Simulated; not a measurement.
Rock-salt RbCl was calculated with r²SCAN+rVV10 (PAW).

Run with plane-wave cutoff 560 eV, 10×10×10 k mesh, Fermi–Dirac smearing 0.01 eV, scalar-relativistic PAW data made under PBE.

Pressure at four volumes; x = ln(V/35.081 Å³). One pressure is withheld.

```csv
V (Å³/atom),x,P (GPa)
32.976,-0.0619,1.340
35.081,0.0000,-0.002
36.484,0.0392,-0.660
37.186,0.0583,?
```

Problem. Pass a parabola P(x) through the three rows shown, estimate the bulk modulus and its pressure derivative near zero pressure, and predict the withheld pressure.

Solution. Slopes between the rows: (-0.002 − (1.340))/(0.0000 − (-0.0619)) = -21.68 and (-0.660 − (-0.002))/(0.0392 − (0.0000)) = -16.79 GPa. Their difference over the span 0.1011 is c = 4.89/0.1011 = 48.4 GPa, so P(x) = 1.340 + (-21.68)(x − (-0.0619)) + 48.4 (x − (-0.0619))(x − (0.0000)). At the middle row B = −dP/dx = −[-21.68 + 48.4 × 0.0619] = 18.7 GPa, and B′ = dB/dP = 2c/B = 5.2. At x = 0.0583 the parabola gives -0.927 GPa; the run gives -0.933 GPa. The Birch–Murnaghan fit to the energies at all volumes has B0 = 18.5 GPa and B′ = 5.1.

Measured, for comparison: bulk modulus 18.7 GPa (4 K, zero-point motion not removed; as tabulated in Doll and Stoll (1998), arXiv:cond-mat/9801031). Computed (rounded) less measured: bulk modulus -1 %.
